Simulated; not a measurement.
# C₅H₁₂: a spread of methods and bases, part 2 of 2

Gaussian basis; the settings change from run to run. The steps go on from the part before.

### 8 B3LYP5/aug-pcseg-2

This run has charge +1, multiplicity 2, restricted open-shell orbitals, atoms shaken by 0.03 Å.

File in.yaml:

```yaml
crystal:
  periodic: [false, false, false]
  atoms:
    - {symbol: C, position_ang: [-0.405745, 0.266188, -1.412000]}
    - {symbol: C, position_ang: [0.002603, 0.040068, -0.003417]}
    - {symbol: C, position_ang: [1.398779, 0.545220, 0.295088]}
    - {symbol: C, position_ang: [0.008401, -1.530075, 0.209661]}
    - {symbol: C, position_ang: [-0.961605, 0.713638, 0.946845]}
    - {symbol: H, position_ang: [-0.316178, 1.354712, -1.673330]}
    - {symbol: H, position_ang: [0.287193, -0.187469, -2.168911]}
    - {symbol: H, position_ang: [-1.391634, 0.017454, -1.705232]}
    - {symbol: H, position_ang: [1.730779, 0.295374, 1.310948]}
    - {symbol: H, position_ang: [1.535555, 1.591221, 0.118350]}
    - {symbol: H, position_ang: [2.156951, 0.022571, -0.395422]}
    - {symbol: H, position_ang: [0.223306, -1.740599, 1.266313]}
    - {symbol: H, position_ang: [0.642825, -2.036372, -0.381769]}
    - {symbol: H, position_ang: [-1.098286, -1.859940, 0.050079]}
    - {symbol: H, position_ang: [-0.751067, 0.566511, 1.995616]}
    - {symbol: H, position_ang: [-1.972740, 0.391063, 0.752934]}
    - {symbol: H, position_ang: [-0.909165, 1.808451, 0.812224]}
basis:
  gaussian: {orbitals: aug-pcseg-2}
total_charge: 1
magnetization: {spin_polarized: false, initial_magnetization: 1}
hamiltonian: {xc: {name: B3LYP5}}
output: {forces: true}
```

Started as:

```console
> dft run in.yaml --threads 2 --pin off --events-out ev --progress --plain --max-ram 32768MiB --backend cuda --devices 0, --max-vram 18GiB
```

Log:

```text
Functional definition: B3LYP5
  name "B3LYP5"
  cite "Stephens, Devlin, Chabalowski & Frisch, J. Phys. Chem. 98, 11623 (1994) doi:10.1021/j100096a001"
  cite "Becke, Phys. Rev. A 38, 3098 (1988) doi:10.1103/PhysRevA.38.3098"
  cite "Lee, Yang & Parr, Phys. Rev. B 37, 785 (1988) doi:10.1103/PhysRevB.37.785"
  cite "Vosko, Wilk & Nusair, Can. J. Phys. 58, 1200 (1980) doi:10.1139/p80-159"
  parameter a0 = 0.2
  parameter ax = 0.72
  parameter ac = 0.81
  exchange = (1 - a0 - ax)*slater_x + ax*b88_x + a0*exact_x
  correlation = (1 - ac)*vwn5_c + ac*lyp_c
1756 factors; their error is unknown
mean field evaluation 1: about -5343.4913 eV, gradient 1.0e2 eV
mean field evaluation 2: about -5311.4284 eV, gradient 1.4e2 eV
mean field evaluation 4: about -5368.2917 eV, gradient 1.4e1 eV
mean field evaluation 8: about -5368.7889 eV, gradient 3.6e-1 eV
mean field evaluation 16: about -5368.7418 eV, gradient 8.6e-3 eV
mean field evaluation 32: about -5368.7418 eV, gradient 8.1e-6 eV
mean field -5368.74176718 eV, -197.2976208799 hartree, gradient 8.1e-6 eV, S^2 0.750000; 9 other end points of the search recorded, 0 dependent functions left out
the calculation of the forces begins
reference -5368.74206100 eV, -197.2976316779 hartree; 21, 20 occupied and 485, 486 virtual orbitals, 1756 factors
Total energy: -5368.74206100 eV, -197.2976316779 hartree
Atom 0 at    -0.405745     0.266188    -1.412000 Å, force     1.542652    -0.612265    -2.173467 eV/Å
Atom 1 at     0.002603     0.040068    -0.003417 Å, force    -0.881181     4.837876     0.484297 eV/Å
Atom 2 at     1.398779     0.545220     0.295088 Å, force     2.850217    -3.375466    -0.468938 eV/Å
Atom 3 at     0.008401    -1.530075     0.209661 Å, force    -4.061615    -1.936901     2.724741 eV/Å
Atom 4 at    -0.961605     0.713638     0.946845 Å, force    -0.259744    -0.428947    -0.033891 eV/Å
Atom 5 at    -0.316178     1.354712    -1.673330 Å, force     0.035171    -0.151126     0.572135 eV/Å
Atom 6 at     0.287193    -0.187469    -2.168911 Å, force    -0.472415     0.156001     0.708782 eV/Å
Atom 7 at    -1.391634     0.017454    -1.705232 Å, force    -1.171994    -0.332830     0.046406 eV/Å
Atom 8 at     1.730779     0.295374     1.310948 Å, force    -0.198397     0.315424    -0.165255 eV/Å
Atom 9 at     1.535555     1.591221     0.118350 Å, force    -0.491909     0.968567    -0.106025 eV/Å
Atom 10 at     2.156951     0.022571    -0.395422 Å, force    -0.971397     0.789556     0.916103 eV/Å
Atom 11 at     0.223306    -1.740599     1.266313 Å, force     0.299285     0.601836    -0.197456 eV/Å
Atom 12 at     0.642825    -2.036372    -0.381769 Å, force     2.212815    -1.405489    -2.309517 eV/Å
Atom 13 at    -1.098286    -1.859940     0.050079 Å, force     1.839763     0.797436    -0.134207 eV/Å
Atom 14 at    -0.751067     0.566511     1.995616 Å, force     0.281143    -0.204198     0.325981 eV/Å
Atom 15 at    -1.972740     0.391063     0.752934 Å, force    -0.479203     0.143136    -0.048287 eV/Å
Atom 16 at    -0.909165     1.808451     0.812224 Å, force    -0.073190    -0.162610    -0.141405 eV/Å
Dipole moment:    -0.021629    -0.089843    -0.063144 e Å
```

Run time: 27 s. Hardware: 1 × H100 (card shared with other runs) with 2 threads of AMD EPYC 7R13, shared host; peak host memory 1.2 GiB.

Largest force 5.260 eV/Å.

### 9 CAM-B3LYP/aug-pcseg-2

Options: atoms shaken by 0.15 Å, a grid of angular degree 11, D3(BJ) dispersion.

File in.yaml:

```yaml
crystal:
  periodic: [false, false, false]
  atoms:
    - {symbol: C, position_ang: [-0.455681, 0.198157, -1.501922]}
    - {symbol: C, position_ang: [0.034948, 0.225978, 0.184260]}
    - {symbol: C, position_ang: [1.410247, 0.604186, 0.401336]}
    - {symbol: C, position_ang: [-0.166276, -1.742804, 0.308729]}
    - {symbol: C, position_ang: [-1.025193, 0.698840, 1.056234]}
    - {symbol: H, position_ang: [-0.329842, 1.397423, -1.551073]}
    - {symbol: H, position_ang: [0.318131, -0.066695, -2.086573]}
    - {symbol: H, position_ang: [-1.317549, 0.297528, -1.391910]}
    - {symbol: H, position_ang: [1.418190, 0.237682, 1.222120]}
    - {symbol: H, position_ang: [1.460050, 1.404009, 0.113764]}
    - {symbol: H, position_ang: [2.149511, -0.147529, -0.189858]}
    - {symbol: H, position_ang: [0.446000, -1.657934, 1.198093]}
    - {symbol: H, position_ang: [0.822272, -2.085096, -0.398588]}
    - {symbol: H, position_ang: [-1.145944, -1.727068, 0.250527]}
    - {symbol: H, position_ang: [-0.718673, 0.627274, 2.059183]}
    - {symbol: H, position_ang: [-2.145193, 0.560909, 0.565373]}
    - {symbol: H, position_ang: [-1.202337, 1.721423, 0.799648]}
basis:
  gaussian: {orbitals: aug-pcseg-2, final_grid: {core_spheres: 5, valence_spheres: 4, degree: 11}}
hamiltonian: {xc: {name: CAM-B3LYP}, dispersion: d3bj}
output: {forces: true}
```

The command is unchanged.

Log:

```text
Functional definition: CAM-B3LYP
  name "CAM-B3LYP"
  cite "Yanai, Tew & Handy, Chem. Phys. Lett. 393, 51 (2004) doi:10.1016/j.cplett.2004.06.011"
  cite "Iikura, Tsuneda, Yanai & Hirao, J. Chem. Phys. 115, 3540 (2001) doi:10.1063/1.1383587"
  cite "Becke, Phys. Rev. A 38, 3098 (1988) doi:10.1103/PhysRevA.38.3098"
  cite "Lee, Yang & Parr, Phys. Rev. B 37, 785 (1988) doi:10.1103/PhysRevB.37.785"
  cite "Vosko, Wilk & Nusair, Can. J. Phys. 58, 1200 (1980) doi:10.1139/p80-159"
  parameter alpha = 0.19
  parameter beta = 0.46
  parameter omega = 0.33/bohr
  parameter ac = 0.81
  # Exact exchange under (alpha + beta erf(omega r))/r, Becke's under what is left of 1/r.
  exchange = (1 - alpha - beta)*b88_x + beta*b88_x_sr(omega) + alpha*exact_x + beta*exact_x_lr(omega)
  correlation = (1 - ac)*vwn5_c + ac*lyp_c
1756 factors; their error is unknown
892 factors; integrals over basis functions are off by at most 2.4e-5 eV
mean field evaluation 1: about -5355.7767 eV, gradient 7.8e1 eV
mean field evaluation 2: about -5357.0898 eV, gradient 7.2e1 eV
mean field evaluation 4: about -5369.8562 eV, gradient 4.8e0 eV
mean field evaluation 8: about -5369.9323 eV, gradient 1.5e-1 eV
mean field evaluation 16: about -5369.8879 eV, gradient 1.2e-3 eV
mean field -5369.88791057 eV, -197.3397408728 hartree, gradient 5.3e-5 eV, S^2 0.000000; 0 other end points of the search recorded, 0 dependent functions left out
the calculation of the forces begins
reference -5369.88813472 eV, -197.3397491100 hartree; 21, 21 occupied and 485, 485 virtual orbitals, 1756 factors
Total energy: -5370.16441202 eV, -197.3499021137 hartree
Atom 0 at    -0.455681     0.198157    -1.501922 Å, force    12.808399     6.689901     5.641170 eV/Å
Atom 1 at     0.034948     0.225978     0.184260 Å, force    -3.327360    -6.849522    -6.575878 eV/Å
Atom 2 at     1.410247     0.604186     0.401336 Å, force    -0.025643   -14.072438    -5.853250 eV/Å
Atom 3 at    -0.166276    -1.742804     0.308729 Å, force    10.179924     4.226460    -0.715836 eV/Å
Atom 4 at    -1.025193     0.698840     1.056234 Å, force    -2.701117     1.664620    -3.241719 eV/Å
Atom 5 at    -0.329842     1.397423    -1.551073 Å, force     0.096983    -1.753219    -0.621783 eV/Å
Atom 6 at     0.318131    -0.066695    -2.086573 Å, force     1.415946    -2.127443    -2.339449 eV/Å
Atom 7 at    -1.317549     0.297528    -1.391910 Å, force   -13.923129    -0.932704    -0.114560 eV/Å
Atom 8 at     1.418190     0.237682     1.222120 Å, force     1.996570    -2.519122    11.157462 eV/Å
Atom 9 at     1.460050     1.404009     0.113764 Å, force     2.159128    15.753127    -4.265558 eV/Å
Atom 10 at     2.149511    -0.147529    -0.189858 Å, force    -1.652062     1.984461     0.903438 eV/Å
Atom 11 at     0.446000    -1.657934     1.198093 Å, force    -1.254395    -1.238838     1.183915 eV/Å
Atom 12 at     0.822272    -2.085096    -0.398588 Å, force    -3.901453     0.385928     1.020483 eV/Å
Atom 13 at    -1.145944    -1.727068     0.250527 Å, force    -4.244523    -1.064313    -0.449041 eV/Å
Atom 14 at    -0.718673     0.627274     2.059183 Å, force    -0.817357    -0.447497     1.584637 eV/Å
Atom 15 at    -2.145193     0.560909     0.565373 Å, force     2.381754    -1.404229     2.172180 eV/Å
Atom 16 at    -1.202337     1.721423     0.799648 Å, force     0.808336     1.704829     0.513788 eV/Å
Dipole moment:     0.024359     0.237790     0.052687 e Å
```

Run time: 21 s. Hardware: 1 × H100 (card shared with other runs) with 2 threads of AMD EPYC 7R13, shared host; peak host memory 1.2 GiB.

Largest force 16.463 eV/Å, dipole 1.18 D.

### 10 SPW92/STO-3G

File in.yaml:

```yaml
crystal:
  periodic: [false, false, false]
  atoms:
    - {symbol: C, position_ang: [-0.374847, 0.300998, -1.448344]}
    - {symbol: C, position_ang: [0.000006, 0.000005, 0.000011]}
    - {symbol: C, position_ang: [1.416691, 0.497478, 0.272705]}
    - {symbol: C, position_ang: [-0.065371, -1.505630, 0.240086]}
    - {symbol: C, position_ang: [-0.976470, 0.707160, 0.935558]}
    - {symbol: H, position_ang: [-0.335078, 1.375392, -1.649300]}
    - {symbol: H, position_ang: [0.309307, -0.195425, -2.142445]}
    - {symbol: H, position_ang: [-1.388227, -0.044568, -1.671781]}
    - {symbol: H, position_ang: [1.712660, 0.293430, 1.305682]}
    - {symbol: H, position_ang: [1.492462, 1.576256, 0.109120]}
    - {symbol: H, position_ang: [2.138937, 0.006941, -0.386099]}
    - {symbol: H, position_ang: [0.198335, -1.750552, 1.272918]}
    - {symbol: H, position_ang: [0.626638, -2.038774, -0.418062]}
    - {symbol: H, position_ang: [-1.071604, -1.890265, 0.050776]}
    - {symbol: H, position_ang: [-0.730840, 0.508625, 1.982708]}
    - {symbol: H, position_ang: [-2.001946, 0.368791, 0.761785]}
    - {symbol: H, position_ang: [-0.950665, 1.790141, 0.784673]}
basis:
  gaussian: {orbitals: STO-3G}
hamiltonian: {xc: {name: SPW92}}
output: {forces: true}
```

Started as:

```console
> dft run in.yaml --threads 2 --pin off --events-out ev --progress --plain --max-ram 32768MiB --backend cpu
```

Log:

```text
Functional definition: SPW92
  name "SPW92"
  cite "Dirac, Proc. Camb. Phil. Soc. 26, 376 (1930) doi:10.1017/S0305004100016108"
  cite "Slater, Phys. Rev. 81, 385 (1951) doi:10.1103/PhysRev.81.385"
  cite "Perdew & Wang, Phys. Rev. B 45, 13244 (1992) doi:10.1103/PhysRevB.45.13244"
  exchange = slater_x
  correlation = pw_c
526 factors; integrals over basis functions are off by at most 2.6e-5 eV
mean field evaluation 1: about -5265.5833 eV, gradient 7.5e0 eV
mean field evaluation 2: about -5265.5168 eV, gradient 8.7e0 eV
mean field evaluation 4: about -5265.7127 eV, gradient 4.6e-1 eV
mean field evaluation 8: about -5265.5315 eV, gradient 5.9e-4 eV
mean field -5265.53150258 eV, -193.5047136144 hartree, gradient 2.3e-5 eV, S^2 0.000000; 0 other end points of the search recorded, 0 dependent functions left out
the calculation of the forces begins
reference -5265.53152736 eV, -193.5047145249 hartree; 21, 21 occupied and 16, 16 virtual orbitals, 526 factors
Total energy: -5265.53152736 eV, -193.5047145249 hartree
Atom 0 at    -0.374847     0.300998    -1.448344 Å, force    -0.138661     0.111228    -0.537719 eV/Å
Atom 1 at     0.000006     0.000005     0.000011 Å, force    -0.000076    -0.000173    -0.000414 eV/Å
Atom 2 at     1.416691     0.497478     0.272705 Å, force     0.525311     0.184792     0.101390 eV/Å
Atom 3 at    -0.065371    -1.505630     0.240086 Å, force    -0.025098    -0.558604     0.088359 eV/Å
Atom 4 at    -0.976470     0.707160     0.935558 Å, force    -0.361870     0.262426     0.347772 eV/Å
Atom 5 at    -0.335078     1.375392    -1.649300 Å, force     0.033289     0.330687     0.015167 eV/Å
Atom 6 at     0.309307    -0.195425    -2.142445 Å, force     0.241960    -0.176861    -0.144766 eV/Å
Atom 7 at    -1.388227    -0.044568    -1.671781 Å, force    -0.306900    -0.128540     0.007530 eV/Å
Atom 8 at     1.712660     0.293430     1.305682 Å, force     0.017588    -0.093215     0.319109 eV/Å
Atom 9 at     1.492462     1.576256     0.109120 Å, force    -0.053250     0.321653    -0.068127 eV/Å
Atom 10 at     2.138937     0.006941    -0.386099 Å, force     0.155200    -0.186147    -0.227839 eV/Å
Atom 11 at     0.198335    -1.750552     1.272918 Å, force     0.089125     0.003811     0.320804 eV/Å
Atom 12 at     0.626638    -2.038774    -0.418062 Å, force     0.227295    -0.089417    -0.226104 eV/Å
Atom 13 at    -1.071604    -1.890265     0.050776 Å, force    -0.321662    -0.041413    -0.074222 eV/Å
Atom 14 at    -0.730840     0.508625     1.982708 Å, force     0.133075    -0.103057     0.287252 eV/Å
Atom 15 at    -2.001946     0.368791     0.761785 Å, force    -0.277433    -0.148336    -0.107823 eV/Å
Atom 16 at    -0.950665     1.790141     0.784673 Å, force     0.062108     0.311165    -0.100367 eV/Å
Dipole moment:     0.000001    -0.000001     0.000001 e Å
```

It took 1 s on 2 threads of AMD EPYC 7R13, shared host.

Largest force 0.566 eV/Å, dipole 0.00 D.

### 11 The runs in one table

```
                level  charge  multiplicity  geometry  functions  energy (eV)    time
        PBEsol/STO-3G       0             1   relaxed         37    -5285.933   1.2 s
  BCCD(T)/def2-mTZVPP       0             1   relaxed        155    -5367.686    17 s
      CAM-B3LYP/6-31G       0             1    shaken         69    -5376.127   2.6 s
   revPBE0/def2-TZVPD       0             1   relaxed        293    -5381.252    26 s
         RPA/def2-SVP       0             1    shaken        130    -5362.588  0.86 s
  PBE0-DH/def2-mTZVPP       0             1   relaxed        155    -5376.408   4.6 s
   B3LYP5/aug-pcseg-2       1             2    shaken        506    -5368.742    27 s
CAM-B3LYP/aug-pcseg-2       0             1    shaken        506    -5370.164    21 s
         SPW92/STO-3G       0             1   relaxed         37    -5265.532     1 s
```

### 12 Results

What follows sums up all 2 parts.

```
                                         quantity                     value
                                             runs                         9
                                         quickest      RPA/def2-SVP, 0.86 s
                                          slowest  B3LYP5/aug-pcseg-2, 27 s
spread of total energies, same state and geometry                  115.7 eV
                  dipole, same state and geometry            0.00 to 0.00 D
```

In words: B3LYP5/aug-pcseg-2 took 31 times as long as RPA/def2-SVP. The jobs differ in tasks and options as well as level. The totals spread over 116 eV; they can't be compared across methods or bases. At the PBE0-D4/def2-TZVP geometry and in the same state, runs without warnings or point charges leave forces up to 0.57 eV/Å (SPW92/STO-3G), against 16.5 eV/Å where the atoms were moved.
